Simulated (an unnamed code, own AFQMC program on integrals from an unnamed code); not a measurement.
# C₂H₄N (doublet): quantum Monte Carlo beside coupled cluster at distance C1–H5 along a hydrogen transfer = 1.186 Å, cc-pVDZ

How near does AFQMC come to the top of the ladder for C₂H₄N (doublet)?


To be run: PBE (unrestricted); r2SCAN (unrestricted); CCSD(T) on UHF; PBE0 (unrestricted); B3LYP (unrestricted); wB97M-V (unrestricted); B2PLYP (unrestricted); CCSDT(Q) on UHF; CCSD(T) on UHF; CCSD(T) on UHF; PBE (unrestricted); r2SCAN (unrestricted); PBE0 (unrestricted); B3LYP (unrestricted); wB97M-V (unrestricted); B2PLYP (unrestricted); Phaseless AFQMC, CISD trial on UHF; Phaseless AFQMC, single-determinant trial on UHF; CCSD(T) on ROHF; CCSDT(Q) on ROHF; Phaseless AFQMC, CISD trial on ROHF; Phaseless AFQMC, single-determinant trial on ROHF.

### 1 The system

The geometry derives from fragments relaxed apart (PBE0/def2-TZVP) and kept rigid, so it is no stationary point. A hydrogen atom is moved between rigid fragments.

7 atoms, charge 0, spin multiplicity 2.

Atoms are counted from 1 here; the program's logs count them from 0.

Bond lengths: C1–H2 1.090 Å, C1–H3 1.090 Å, C1–H4 1.090 Å, C1–H5 1.186 Å, H5–C7 1.330 Å, N6–C7 1.160 Å. Angles: H2–C1–H3 109.5°, H2–C1–H4 109.5°, H2–C1–H5 109.5°, H3–C1–H4 109.5°, H3–C1–H5 109.5°, H4–C1–H5 109.5°, C1–H5–C7 180.0°, H5–C7–N6 180.0°.

As a file:

```
atom    x (Å)    y (Å)    z (Å)
  C1  -1.9450   0.0000   0.0000
  H2  -2.3082   1.0273   0.0000
  H3  -2.3082  -0.5137   0.8897
  H4  -2.3082  -0.5137  -0.8897
  H5  -0.7590   0.0000   0.0000
  N6   1.7311   0.0000   0.0000
  C7   0.5710   0.0000   0.0000
```

### 2 PBE (unrestricted)

in.yaml

```yaml
crystal:
  periodic: [false, false, false]
  atoms:
    - {symbol: C, position_ang: [-1.944987, 0.000000, 0.000000]}
    - {symbol: H, position_ang: [-2.308193, 1.027301, 0.000000]}
    - {symbol: H, position_ang: [-2.308193, -0.513650, 0.889668]}
    - {symbol: H, position_ang: [-2.308193, -0.513650, -0.889669]}
    - {symbol: H, position_ang: [-0.758987, 0.000000, 0.000000]}
    - {symbol: N, position_ang: [1.731097, 0.000000, 0.000000]}
    - {symbol: C, position_ang: [0.571013, 0.000000, 0.000000]}
basis:
  gaussian: {orbitals: cc-pVDZ}
magnetization: {spin_polarized: true, initial_magnetization: 1}
hamiltonian: {xc: {name: PBE}}
output: {orbitals: {seedname: orbitals}}
```

Run with:

```bash
$ dft run in.yaml --threads 1 --pin off --events-out ev --progress --plain --max-ram 5632MiB --backend cpu
```

Standard output, shortened:

```text
Functional definition: PBE
  name "PBE"
  cite "Perdew, Burke & Ernzerhof, Phys. Rev. Lett. 77, 3865 (1996) doi:10.1103/PhysRevLett.77.3865"
  parent pbe
[...]
790 factors; their error is unknown
[...]
mean field -3620.86619736 eV, -133.0643784418 hartree, gradient 3.7e-5 eV, S^2 0.755387; 0 other end points of the search recorded, 0 dependent functions left out
reference -3620.86622324 eV, -133.0643793929 hartree; 12, 11 occupied and 50, 51 virtual orbitals, 790 factors
Total energy: -3620.86622324 eV, -133.0643793929 hartree
```

Wall time 1.2 s (1 thread of AMD EPYC 7R13 (Zen 3), shared host); peak memory 1.7 GiB.

From the report: ⟨S²⟩ of the determinant 0.755 (pure doublet: 0.75).

### 3 r2SCAN (unrestricted)

in.yaml: that of step 2 with these lines changed.

```diff
@@ -13,3 +13,2 @@
 magnetization: {spin_polarized: true, initial_magnetization: 1}
-hamiltonian: {xc: {name: PBE}}
-output: {orbitals: {seedname: orbitals}}
+hamiltonian: {xc: {name: r2SCAN}}
```

Launched as before.

Standard output, shortened:

```text
Functional definition: r2SCAN
  name "r2SCAN"
  cite "Furness, Kaplan, Ning, Perdew & Sun, J. Phys. Chem. Lett. 11, 8208 (2020) doi:10.1021/acs.jpclett.0c02405"
  cite "Furness, Kaplan, Ning, Perdew & Sun, J. Phys. Chem. Lett. 11, 9248 (2020) doi:10.1021/acs.jpclett.0c03077"
  parent r2scan
[...]
790 factors; their error is unknown
[...]
mean field -3623.41044643 eV, -133.1578778704 hartree, gradient 2.0e-5 eV, S^2 0.763567; 0 other end points of the search recorded, 0 dependent functions left out
reference -3623.41045349 eV, -133.1578781298 hartree; 12, 11 occupied and 50, 51 virtual orbitals, 790 factors
Total energy: -3623.41045349 eV, -133.1578781298 hartree
```

Run time: 2.5 s. Hardware: 1 thread of AMD EPYC 7R13 (Zen 3), shared host; peak memory 1.7 GiB.

From the report: ⟨S²⟩ of the determinant 0.764 (pure doublet: 0.75).

### 4 CCSD(T) on UHF

in.yaml: that of step 3 with these lines changed.

```diff
@@ -13,2 +13,2 @@
 magnetization: {spin_polarized: true, initial_magnetization: 1}
-hamiltonian: {xc: {name: r2SCAN}}
+correlation: {method: ccsd_t, electrons: outside_noble_gas, hamiltonian_folder: ham}
```

Run with:

```bash
$ dft run in.yaml --threads 1 --pin off --events-out ev --progress --plain --max-ram 16896MiB --backend cuda --devices 0, --max-vram 18GiB
```

Standard output, shortened:

```text
Functional definition: HF
  name "HF"
  cite "Fock, Z. Phys. 61, 126 (1930) doi:10.1007/BF01340294"
  parent pbe
[...]
572 factors; integrals over basis functions are off by at most 1.4e-3 eV
[...]
mean field -3602.58900913 eV, -132.3927041631 hartree, gradient 1.2e-6 eV, S^2 1.016322; 2 other end points of the search recorded, 0 dependent functions left out
[...]
reference -3602.58900913 eV, -132.3927041631 hartree; 9, 8 occupied and 50, 51 virtual orbitals, 572 factors
second order -11.11914951 eV of doubles, -0.00000000 eV of singles
cycle   1  -12.44738852 eV  change    1.5e-4 eV  update   2.5e-3
[...]
cycle   8  -12.44872594 eV  change    3.6e-6 eV  update   9.1e-6
perturbative correction -0.46093607 eV, -0.0169390883 hartree
Total energy: -3615.49867115 eV, -132.8671254916 hartree
```

Wall time 5 s (1 × NVIDIA H100 80GB HBM3 with 1 thread of AMD EPYC 7R13 (Zen 3), shared host); peak host memory 1.7 GiB.

From the report: ⟨S²⟩ of the determinant 1.016 (pure doublet: 0.75); correlation -12.9097 eV; T1 0.044; largest double amplitude 0.09.

This run also writes the integrals to the folder ham.

### 5 PBE0 (unrestricted)

in.yaml: that of step 4 with these lines changed.

```diff
@@ -13,2 +13,3 @@
 magnetization: {spin_polarized: true, initial_magnetization: 1}
-correlation: {method: ccsd_t, electrons: outside_noble_gas, hamiltonian_folder: ham}
+hamiltonian: {xc: {name: PBE0}}
+output: {orbitals: {seedname: orbitals}}
```

Run with:

```bash
$ dft run in.yaml --threads 1 --pin off --events-out ev --progress --plain --max-ram 5632MiB --backend cpu
```

Standard output, shortened:

```text
Functional definition: PBE0
  name "PBE0"
  cite "Adamo & Barone, J. Chem. Phys. 110, 6158 (1999) doi:10.1063/1.478522"
  cite "Perdew, Burke & Ernzerhof, Phys. Rev. Lett. 77, 3865 (1996) doi:10.1103/PhysRevLett.77.3865"
  parent pbe
[...]
572 factors; integrals over basis functions are off by at most 1.4e-3 eV
[...]
mean field -3621.02871228 eV, -133.0703507548 hartree, gradient 6.3e-5 eV, S^2 0.763052; 0 other end points of the search recorded, 0 dependent functions left out
reference -3621.02873169 eV, -133.0703514680 hartree; 12, 11 occupied and 50, 51 virtual orbitals, 572 factors
Total energy: -3621.02873169 eV, -133.0703514680 hartree
```

It took 1.4 s on 1 thread of AMD EPYC 7R13 (Zen 3), shared host; peak memory 1.7 GiB.

From the report: ⟨S²⟩ of the determinant 0.763 (pure doublet: 0.75).

### 6 B3LYP (unrestricted)

in.yaml: that of step 5 with these lines changed.

```diff
@@ -13,3 +13,2 @@
 magnetization: {spin_polarized: true, initial_magnetization: 1}
-hamiltonian: {xc: {name: PBE0}}
-output: {orbitals: {seedname: orbitals}}
+hamiltonian: {xc: {name: B3LYP}}
```

Same command.

Standard output, shortened:

```text
Functional definition: B3LYP
  name "B3LYP"
  cite "Stephens, Devlin, Chabalowski & Frisch, J. Phys. Chem. 98, 11623 (1994) doi:10.1021/j100096a001"
  cite "Becke, Phys. Rev. A 38, 3098 (1988) doi:10.1103/PhysRevA.38.3098"
  cite "Lee, Yang & Parr, Phys. Rev. B 37, 785 (1988) doi:10.1103/PhysRevB.37.785"
  cite "Vosko, Wilk & Nusair, Can. J. Phys. 58, 1200 (1980) doi:10.1139/p80-159"
[...]
572 factors; integrals over basis functions are off by at most 1.4e-3 eV
[...]
mean field -3625.61720162 eV, -133.2389746279 hartree, gradient 8.2e-5 eV, S^2 0.759820; 0 other end points of the search recorded, 0 dependent functions left out
reference -3625.61739602 eV, -133.2389817720 hartree; 12, 11 occupied and 50, 51 virtual orbitals, 572 factors
Total energy: -3625.61739602 eV, -133.2389817720 hartree
```

Run time: 1.3 s. Hardware: 1 thread of AMD EPYC 7R13 (Zen 3), shared host; peak memory 1.7 GiB.

From the report: ⟨S²⟩ of the determinant 0.760 (pure doublet: 0.75).

### 7 wB97M-V (unrestricted)

in.yaml: that of step 6 with these lines changed.

```diff
@@ -13,2 +13,3 @@
 magnetization: {spin_polarized: true, initial_magnetization: 1}
-hamiltonian: {xc: {name: B3LYP}}
+hamiltonian: {xc: {name: wB97M-V}}
+output: {orbitals: {seedname: orbitals}}
```

Launched as before.

Standard output, shortened:

```text
Functional definition: wB97M-V
  name "wB97M-V"
  cite "Mardirossian & Head-Gordon, J. Chem. Phys. 144, 214110 (2016) doi:10.1063/1.4952647"
  cite "Becke, J. Chem. Phys. 107, 8554 (1997) doi:10.1063/1.475007"
  cite "Vydrov & Van Voorhis, J. Chem. Phys. 133, 244103 (2010) doi:10.1063/1.3521275"
  # Of w^i u^j: cxij and so on, Table III.
[...]
  gx(w, u) = 1 - cx + cx01*u + cx10*w
[...]
572 factors; integrals over basis functions are off by at most 1.4e-3 eV
187 factors; integrals over basis functions are off by at most 9.0e-6 eV
[...]
mean field -3623.60569159 eV, -133.1650529979 hartree, gradient 7.1e-5 eV, S^2 0.758964; 0 other end points of the search recorded, 0 dependent functions left out
reference -3623.60571999 eV, -133.1650540415 hartree; 12, 11 occupied and 50, 51 virtual orbitals, 572 factors
Total energy: -3623.60571999 eV, -133.1650540415 hartree
```

Wall time 4.5 s (1 thread of AMD EPYC 7R13 (Zen 3), shared host); peak memory 1.7 GiB.

From the report: ⟨S²⟩ of the determinant 0.759 (pure doublet: 0.75).

### 8 B2PLYP (unrestricted)

in.yaml: that of step 7 with these lines changed.

```diff
@@ -13,3 +13,3 @@
 magnetization: {spin_polarized: true, initial_magnetization: 1}
-hamiltonian: {xc: {name: wB97M-V}}
-output: {orbitals: {seedname: orbitals}}
+hamiltonian: {xc: {name: B2PLYP}}
+correlation: {electrons: outside_noble_gas}
```

Same command.

Standard output, shortened:

```text
Functional definition: B2PLYP
  name "B2PLYP"
  cite "Grimme, J. Chem. Phys. 124, 034108 (2006) doi:10.1063/1.2148954"
  cite "Becke, Phys. Rev. A 38, 3098 (1988) doi:10.1103/PhysRevA.38.3098"
  cite "Lee, Yang & Parr, Phys. Rev. B 37, 785 (1988) doi:10.1103/PhysRevB.37.785"
[...]
572 factors; integrals over basis functions are off by at most 1.4e-3 eV
[...]
mean field -3617.66539468 eV, -132.9467511127 hartree, gradient 3.7e-6 eV, S^2 0.783818; 0 other end points of the search recorded, 0 dependent functions left out
3 core orbitals not correlated: weight in the atoms' cores, before any rotation towards them, 1.000 or more for the frozen orbitals, at most 0.000 for the correlated occupied ones
reference -3617.66551926 eV, -132.9467556910 hartree; 9, 8 occupied and 50, 51 virtual orbitals, 572 factors
second order -14.80601046 eV of doubles, -0.00000000 eV of singles
Total energy: -3621.66314208 eV, -133.0936656201 hartree
```

Wall time 1.7 s (1 thread of AMD EPYC 7R13 (Zen 3), shared host); peak memory 1.7 GiB.

From the report: ⟨S²⟩ of the determinant 0.784 (pure doublet: 0.75).

### 9 CCSDT(Q) on UHF

in.yaml: that of step 8 with these lines changed.

```diff
@@ -13,3 +13,2 @@
 magnetization: {spin_polarized: true, initial_magnetization: 1}
-hamiltonian: {xc: {name: B2PLYP}}
-correlation: {electrons: outside_noble_gas}
+correlation: {method: ccsdt_q, electrons: outside_noble_gas}
```

Run with:

```bash
$ dft run in.yaml --threads 1 --pin off --events-out ev --progress --plain --max-ram 16896MiB --backend cuda --devices 0, --max-vram 18GiB
```

Standard output, shortened:

```text
Functional definition: HF
  name "HF"
  cite "Fock, Z. Phys. 61, 126 (1930) doi:10.1007/BF01340294"
  parent pbe
[...]
1150 factors; integrals over basis functions are off by at most 1.6e-7 eV
[...]
mean field -3602.58904936 eV, -132.3927056414 hartree, gradient 1.2e-6 eV, S^2 1.016321; 2 other end points of the search recorded, 0 dependent functions left out
[...]
reference -3602.58904936 eV, -132.3927056414 hartree; 9, 8 occupied and 50, 51 virtual orbitals, 1150 factors
second order -11.11916509 eV of doubles, -0.00000000 eV of singles
cycle   1  -11.59983010 eV  change   -4.8e-1 eV  update   1.2e-1
[...]
cycle  19  -12.95487228 eV  change   -1.2e-6 eV  update   7.5e-7
perturbative correction -0.05087066 eV, -0.0018694622 hartree
Total energy: -3615.59479229 eV, -132.8706578786 hartree
```

It took 23 s on 1 × NVIDIA H100 80GB HBM3 with 1 thread of AMD EPYC 7R13 (Zen 3), shared host; peak host memory 1.7 GiB.

From the report: ⟨S²⟩ of the determinant 1.016 (pure doublet: 0.75); correlation -13.0057 eV; T1 0.046; largest double amplitude 0.10.

### 10 CCSD(T) on UHF

in.yaml: that of step 9 with these lines changed.

```diff
@@ -11,4 +11,4 @@
 basis:
-  gaussian: {orbitals: cc-pVDZ}
+  gaussian: {orbitals: def2-TZVPP}
 magnetization: {spin_polarized: true, initial_magnetization: 1}
-correlation: {method: ccsdt_q, electrons: outside_noble_gas}
+correlation: {method: ccsd_t, electrons: outside_noble_gas}
```

Same command.

Standard output, shortened:

```text
Functional definition: HF
  name "HF"
  cite "Fock, Z. Phys. 61, 126 (1930) doi:10.1007/BF01340294"
  parent pbe
[...]
881 factors; integrals over basis functions are off by at most 1.3e-3 eV
[...]
mean field -3603.70115846 eV, -132.4335748971 hartree, gradient 1.5e-6 eV, S^2 1.019012; 1 other end points of the search recorded, 0 dependent functions left out
[...]
reference -3603.70115846 eV, -132.4335748971 hartree; 9, 8 occupied and 137, 138 virtual orbitals, 881 factors
second order -13.59148762 eV of doubles, -0.00000000 eV of singles
cycle   1  -14.68677118 eV  change    -1.1e0 eV  update   2.7e-2
[...]
cycle  11  -14.73997320 eV  change    9.9e-6 eV  update   7.6e-6
perturbative correction -0.69575563 eV, -0.0255685478 hartree
Total energy: -3619.13688729 eV, -133.0008274690 hartree
```

Wall time 6.5 s (1 × NVIDIA H100 80GB HBM3 with 1 thread of AMD EPYC 7R13 (Zen 3), shared host); peak host memory 1.7 GiB.

From the report: ⟨S²⟩ of the determinant 1.019 (pure doublet: 0.75); correlation -15.4357 eV; T1 0.044; largest double amplitude 0.07.

### 11 CCSD(T) on UHF

in.yaml: that of step 10 with these lines changed.

```diff
@@ -11,3 +11,3 @@
 basis:
-  gaussian: {orbitals: def2-TZVPP}
+  gaussian: {orbitals: "def2-QZVPP.json"}
 magnetization: {spin_polarized: true, initial_magnetization: 1}
```

The command is unchanged.

Standard output, shortened:

```text
Functional definition: HF
  name "HF"
  cite "Fock, Z. Phys. 61, 126 (1930) doi:10.1007/BF01340294"
  parent pbe
[...]
1738 factors; integrals over basis functions are off by at most 1.0e-3 eV
[...]
mean field -3603.85947823 eV, -132.4393930414 hartree, gradient 2.6e-6 eV, S^2 1.019606; 1 other end points of the search recorded, 0 dependent functions left out
[...]
reference -3603.85947823 eV, -132.4393930414 hartree; 9, 8 occupied and 279, 280 virtual orbitals, 1738 factors
second order -14.47674377 eV of doubles, -0.00000000 eV of singles
cycle   1  -15.38594375 eV  change    -1.4e0 eV  update   3.0e-2
[...]
cycle  11  -15.46370226 eV  change    1.3e-6 eV  update   1.0e-5
perturbative correction -0.76135781 eV, -0.0279793834 hartree
Total energy: -3620.08453830 eV, -133.0356530011 hartree
```

Wall time 19 s (1 × NVIDIA H100 80GB HBM3 with 1 thread of AMD EPYC 7R13 (Zen 3), shared host); peak host memory 1.7 GiB.

From the report: ⟨S²⟩ of the determinant 1.020 (pure doublet: 0.75); correlation -16.2251 eV; T1 0.044; largest double amplitude 0.04.

### 12 PBE (unrestricted)

in.yaml: that of step 11 with these lines changed.

```diff
@@ -11,4 +11,5 @@
 basis:
-  gaussian: {orbitals: "def2-QZVPP.json"}
+  gaussian: {orbitals: def2-TZVP}
 magnetization: {spin_polarized: true, initial_magnetization: 1}
-correlation: {method: ccsd_t, electrons: outside_noble_gas}
+hamiltonian: {xc: {name: PBE}}
+output: {orbitals: {seedname: orbitals}}
```

Run with:

```bash
$ dft run in.yaml --threads 1 --pin off --events-out ev --progress --plain --max-ram 5632MiB --backend cpu
```

Standard output, shortened:

```text
Functional definition: PBE
  name "PBE"
  cite "Perdew, Burke & Ernzerhof, Phys. Rev. Lett. 77, 3865 (1996) doi:10.1103/PhysRevLett.77.3865"
  parent pbe
[...]
691 factors; their error is unknown
[...]
mean field -3622.14203079 eV, -133.1112644556 hartree, gradient 4.2e-5 eV, S^2 0.755963; 0 other end points of the search recorded, 0 dependent functions left out
reference -3622.14206216 eV, -133.1112656083 hartree; 12, 11 occupied and 105, 106 virtual orbitals, 691 factors
Total energy: -3622.14206216 eV, -133.1112656083 hartree
```

Wall time 1.8 s (1 thread of AMD EPYC 7R13 (Zen 3), shared host); peak memory 1.7 GiB.

From the report: ⟨S²⟩ of the determinant 0.756 (pure doublet: 0.75).

### 13 r2SCAN (unrestricted)

in.yaml: that of step 12 with these lines changed.

```diff
@@ -13,3 +13,2 @@
 magnetization: {spin_polarized: true, initial_magnetization: 1}
-hamiltonian: {xc: {name: PBE}}
-output: {orbitals: {seedname: orbitals}}
+hamiltonian: {xc: {name: r2SCAN}}
```

Launched as before.

Standard output, shortened:

```text
Functional definition: r2SCAN
  name "r2SCAN"
  cite "Furness, Kaplan, Ning, Perdew & Sun, J. Phys. Chem. Lett. 11, 8208 (2020) doi:10.1021/acs.jpclett.0c02405"
  cite "Furness, Kaplan, Ning, Perdew & Sun, J. Phys. Chem. Lett. 11, 9248 (2020) doi:10.1021/acs.jpclett.0c03077"
  parent r2scan
[...]
691 factors; their error is unknown
[...]
mean field -3624.59512899 eV, -133.2014141516 hartree, gradient 2.8e-5 eV, S^2 0.765322; 0 other end points of the search recorded, 0 dependent functions left out
reference -3624.59513966 eV, -133.2014145438 hartree; 12, 11 occupied and 105, 106 virtual orbitals, 691 factors
Total energy: -3624.59513966 eV, -133.2014145438 hartree
```

Run time: 3.9 s. Hardware: 1 thread of AMD EPYC 7R13 (Zen 3), shared host; peak memory 1.7 GiB.

From the report: ⟨S²⟩ of the determinant 0.765 (pure doublet: 0.75).

### 14 PBE0 (unrestricted)

in.yaml: that of step 13 with these lines changed.

```diff
@@ -13,2 +13,3 @@
 magnetization: {spin_polarized: true, initial_magnetization: 1}
-hamiltonian: {xc: {name: r2SCAN}}
+hamiltonian: {xc: {name: PBE0}}
+output: {orbitals: {seedname: orbitals}}
```

Launched as before.

Standard output, shortened:

```text
Functional definition: PBE0
  name "PBE0"
  cite "Adamo & Barone, J. Chem. Phys. 110, 6158 (1999) doi:10.1063/1.478522"
  cite "Perdew, Burke & Ernzerhof, Phys. Rev. Lett. 77, 3865 (1996) doi:10.1103/PhysRevLett.77.3865"
  parent pbe
[...]
691 factors; their error is unknown
[...]
mean field -3622.17875842 eV, -133.1126141710 hartree, gradient 4.8e-5 eV, S^2 0.763899; 0 other end points of the search recorded, 0 dependent functions left out
reference -3622.17878182 eV, -133.1126150311 hartree; 12, 11 occupied and 105, 106 virtual orbitals, 691 factors
Total energy: -3622.17878182 eV, -133.1126150311 hartree
```

It took 2.3 s on 1 thread of AMD EPYC 7R13 (Zen 3), shared host; peak memory 1.7 GiB.

From the report: ⟨S²⟩ of the determinant 0.764 (pure doublet: 0.75).

### 15 B3LYP (unrestricted)

in.yaml: that of step 14 with these lines changed.

```diff
@@ -13,3 +13,2 @@
 magnetization: {spin_polarized: true, initial_magnetization: 1}
-hamiltonian: {xc: {name: PBE0}}
-output: {orbitals: {seedname: orbitals}}
+hamiltonian: {xc: {name: B3LYP}}
```

Launched as before.

Standard output, shortened:

```text
Functional definition: B3LYP
  name "B3LYP"
  cite "Stephens, Devlin, Chabalowski & Frisch, J. Phys. Chem. 98, 11623 (1994) doi:10.1021/j100096a001"
  cite "Becke, Phys. Rev. A 38, 3098 (1988) doi:10.1103/PhysRevA.38.3098"
  cite "Lee, Yang & Parr, Phys. Rev. B 37, 785 (1988) doi:10.1103/PhysRevB.37.785"
  cite "Vosko, Wilk & Nusair, Can. J. Phys. 58, 1200 (1980) doi:10.1139/p80-159"
[...]
691 factors; their error is unknown
[...]
mean field -3626.97751002 eV, -133.2889650397 hartree, gradient 3.7e-5 eV, S^2 0.760326; 0 other end points of the search recorded, 0 dependent functions left out
reference -3626.97772303 eV, -133.2889728676 hartree; 12, 11 occupied and 105, 106 virtual orbitals, 691 factors
Total energy: -3626.97772303 eV, -133.2889728676 hartree
```

It took 2.2 s on 1 thread of AMD EPYC 7R13 (Zen 3), shared host; peak memory 1.7 GiB.

From the report: ⟨S²⟩ of the determinant 0.760 (pure doublet: 0.75).

### 16 wB97M-V (unrestricted)

in.yaml: that of step 15 with these lines changed.

```diff
@@ -13,2 +13,3 @@
 magnetization: {spin_polarized: true, initial_magnetization: 1}
-hamiltonian: {xc: {name: B3LYP}}
+hamiltonian: {xc: {name: wB97M-V}}
+output: {orbitals: {seedname: orbitals}}
```

Launched as before.

Standard output, shortened:

```text
Functional definition: wB97M-V
  name "wB97M-V"
  cite "Mardirossian & Head-Gordon, J. Chem. Phys. 144, 214110 (2016) doi:10.1063/1.4952647"
  cite "Becke, J. Chem. Phys. 107, 8554 (1997) doi:10.1063/1.475007"
  cite "Vydrov & Van Voorhis, J. Chem. Phys. 133, 244103 (2010) doi:10.1063/1.3521275"
  # Of w^i u^j: cxij and so on, Table III.
[...]
  gx(w, u) = 1 - cx + cx01*u + cx10*w
[...]
      + integral(e_c_pw_mod_opposite_spin*gos(b97_w_opposite, b97_u_opposite)) + vv10(b, c)
691 factors; their error is unknown
192 factors; integrals over basis functions are off by at most 3.4e-5 eV
[...]
mean field -3624.91037083 eV, -133.2129990755 hartree, gradient 6.7e-5 eV, S^2 0.759473; 0 other end points of the search recorded, 0 dependent functions left out
reference -3624.91040963 eV, -133.2130005015 hartree; 12, 11 occupied and 105, 106 virtual orbitals, 691 factors
Total energy: -3624.91040963 eV, -133.2130005015 hartree
```

Run time: 6.5 s. Hardware: 1 thread of AMD EPYC 7R13 (Zen 3), shared host; peak memory 1.7 GiB.

From the report: ⟨S²⟩ of the determinant 0.759 (pure doublet: 0.75).

[end of part 1 of 2]
